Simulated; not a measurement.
Input file for the unnamed code:

Unnamed-code input:
```yaml
crystal:
  lattice:
    - [0.0, 2.8804966037, 2.8804966037]
    - [2.8804966037, 0.0, 2.8804966037]
    - [2.8804966037, 2.8804966037, 0.0]
  atoms:
    - { symbol: Ge, position: [0.5, 0.5, 0.5] }
    - { symbol: Ge, position: [0.75, 0.75, 0.75] }
kpoints:
  mp_grid: { grid: [12, 12, 12] }
  band_path:
    path:
      - [[0.0, 0.0, 0.0], [0.5, 0.0, 0.5], [0.625, 0.25, 0.625]]  # Γ-X-U
      - [[0.375, 0.375, 0.75], [0.0, 0.0, 0.0], [0.5, 0.5, 0.5], [0.5, 0.25, 0.75], [0.5, 0.0, 0.5]]  # K-Γ-L-W-X
    npoints: 18
basis: { xc_grid: 2 }
hamiltonian:
  xc: pbe
  pseudopotentials: { kind: paw }
scf:
  n_extra_bands: 8
  convergence: { dr2_threshold: 0.0000000001 }
  occupations: { method: gaussian, width: 0.05 }
checkpoint: { write: metal.run }
output:
  forces: true
  stress: true
  eigenvalues: true
  cutoff_correction: 700 eV
  dos:
    e_range: [-15.0, 12.0]
    de: 0.05
    nscf_kmesh: { grid: [19, 19, 19] }
    projected: { site_lists: { cell: [Ge] } }
```

Output (shortened):

```
Pseudopotentials: kind: paw
Pseudopotential: Ge, paw, valence charge 14
Functional definition: PBE
Crystal: 2 atoms, lattice volume = 47.800 Å³
Basis set: ecut = 420 eV, 941 PW (Γ), exchange–correlation on 60×60×60 points (8 copies of the dense FFT grid, shifted against one another)
Bands: 22, of which v1, the nominal top of the filled ones, is band 14 counted from 1 (13 counted from 0)
Symmetry: 48 space group operations
Space group: Fd-3m (ITA 227), of the structure as read, at distance tolerance 3.6e-5 Å
k-points: 72 of 1728
Initial wavefunctions: pseudopotential atomic-orbital guess
Eigensolver: davidson
Functional: x = pbe(κ = 0.804, μ = 0.2195149727645171), c = pbe(β = 0.06672455060314922)
SCF iter   1: F=—  HF=-8589.967275 eV  |F-HF|=—  |Δ(HF+E_count)|=         —  Δρ=1.58e-3  dr2=1.52e-3  ethr=1.77e-3  ⟨swp⟩=6.0  Hψ=7566  notcnv=0  defer=3
all-band conjugate gradients solve this SCF's bands
preconditioner: auto → none
SCF iter   2: F=—  HF=-8589.967014 eV  |F-HF|=—  |Δ(HF+E_count)|=   2.61e-4  Δρ=9.46e-4  dr2=3.45e-4  ethr=5.43e-6  ⟨swp⟩=2.0  Hψ=2966  notcnv=0  defer=76
SCF iter   3: F=—  HF=-8589.967052 eV  |F-HF|=—  |Δ(HF+E_count)|=   3.83e-5  Δρ=2.88e-4  dr2=3.35e-5  ethr=1.23e-6  ⟨swp⟩=2.0  Hψ=2362  notcnv=0  defer=76
SCF iter   4: F=—  HF=-8589.967082 eV  |F-HF|=—  |Δ(HF+E_count)|=   3.02e-5  Δρ=8.30e-5  dr2=2.80e-6  ethr=1.19e-7  ⟨swp⟩=3.0  Hψ=2365  notcnv=0  defer=76
SCF iter   5: F=—  HF=-8589.967084 eV  |F-HF|=—  |Δ(HF+E_count)|=   1.55e-6  Δρ=1.09e-5  dr2=3.16e-8  ethr=1.00e-8  ⟨swp⟩=2.0  Hψ=2363  notcnv=0  defer=76
SCF iter   6: F=—  HF=-8589.967084 eV  |F-HF|=—  |Δ(HF+E_count)|=   3.90e-8  Δρ=1.17e-6  dr2=3.64e-10  ethr=1.13e-10  ⟨swp⟩=2.0  Hψ=2363  notcnv=0  defer=76
SCF iter   7: F=-8589.967084 eV  HF=-8589.967084 eV  |F-HF|=3.64e-12  |Δ(HF+E_count)|=  1.64e-10  Δρ=1.28e-7  dr2=2.92e-12  ethr=1.00e-12  ⟨swp⟩=7.8  Hψ=6814  notcnv=0
SCF 1 converged in 7 iterations: F = -8589.967084 eV  dr2 = 2.92e-12
NSCF: frozen V_eff on 110 k-points
NSCF: frozen V_eff on 220 k-points
SCF converged after 7 iterations
Free energy (F): -8589.967084 eV
Harris-Foulkes:  -8589.967084 eV  (|F-HF|=3.64e-12)
Internal energy: -8589.966986 eV  (E = F + TS)
E sigma→0 (E₀):  -8589.967035 eV
Entropy (-TS):   -0.000098 eV (-0.049 meV/atom)
Estimated correction to a cutoff of 700 eV: -0.002441 eV
Fermi energy:    7.866621 eV
--- Per-component energies (eV) ---
  E_band       = -315.497274
  E_kinetic    = 221.725908
  E_local      = -5018.270327  (includes V_loc(G=0)·N_el)
  E_nonlocal   = 836.377395
  E_hartree    = 2199.069592
  E_xc         = -150.587589
  E_vxc        = -128.459878  (∫ρ·V_xc dr)
  E_paw        = -4039.271738  (= ΣΔE_a)
  E_vpaw       = -625.010426  (= ΣTr[D̂ρ^β])
  E_aug_tail   = 0.000780  (compensation charges beyond the density's cutoff)
  E_ewald      = -2639.011008
  E_smearing   = -0.000098  (= −TS)
  E_closure    =  0.000000  (closes the sum)
  Σ components = -8589.967084   (vs F -8589.967084, Δ=0.00e0)
  [band-id]    e_kinetic+e_local+e_nonlocal+2·e_hartree+e_vxc+e_vpaw+e_augmentation_tail = -315.497363   (vs E_band -315.497274, Δ=-8.88e-5)
--- Forces (eV/Å), atoms counted from 1 ---
  atom   1  Ge     0.00000000     0.00000000     0.00000000
  atom   2  Ge     0.00000000     0.00000000     0.00000000
  max |Σ_I F_I| component: 5.55e-17 eV/Å
--- Stress (GPa, compression-positive) ---
       -0.002414       0.000000       0.000000
        0.000000      -0.002414       0.000000
        0.000000       0.000000      -0.002414
  P = ⅓ Tr σ = -0.0024 GPa (-0.024 kbar)
  The stress holds the Pulay correction. Without it, at fixed plane waves, as pw.x and ABINIT print it: P = -0.0277 GPa
  The stress includes an estimate of the error left by incomplete SCF convergence (largest component 0.0000 GPa).
--- Band table (eV; the first three rows and the last of 72) ---
  k-point 0: bands = ["-16.8556", "-16.8556", "-16.8556", "-16.8240", "-16.8240", "-16.6399", "-16.6399", "-16.6399", "-16.6314", "-16.6314", "-4.4959", "7.4210", "7.8758", "7.8758", "7.8758", "10.4008", "10.4008", "10.4008", "14.1686", "17.1751", "17.1751", "18.5318"]
  k-point 1: bands = ["-16.8592", "-16.8592", "-16.8546", "-16.8190", "-16.8190", "-16.6468", "-16.6468", "-16.6411", "-16.6253", "-16.6253", "-4.4153", "6.1905", "7.7213", "7.7213", "8.5804", "10.6088", "10.6088", "10.7345", "14.6018", "16.6564", "16.6564", "18.1510"]
  k-point 2: bands = ["-16.8658", "-16.8658", "-16.8517", "-16.8090", "-16.8090", "-16.6562", "-16.6562", "-16.6443", "-16.6178", "-16.6178", "-4.1768", "4.6719", "7.3891", "7.3891", "8.6257", "11.0526", "11.0526", "11.8108", "15.5202", "16.1282", "16.1282", "17.7395"]
  k-point 71: bands = ["-16.8971", "-16.8971", "-16.7732", "-16.7732", "-16.7316", "-16.7316", "-16.7040", "-16.7040", "-16.5832", "-16.5832", "-0.7311", "-0.7311", "4.2238", "4.2238", "11.9794", "11.9794", "12.5532", "12.5532", "18.4717", "18.4717", "20.4572", "20.4572"]
  band table: 22 of 22 bands, residual norms ≤ 1.0e-3 eV
```

Cost: roughly 17 core-seconds on shared cores.

Symmetry was held in the PBE relaxation. The measured gap is 0.79 eV (static lattice; measured zero-point renormalisation of 52 meV added back; as given in Anna Miglio, Véronique Brousseau-Couture, Emile Godbout et al., npj Computational Materials (2020), arXiv:2011.12765), which this level misses. Spin–orbit coupling is left out wherever it is not named.

Potentials: the later of the program's two PAW sets.

The unnamed code is a plane-wave DFT program.
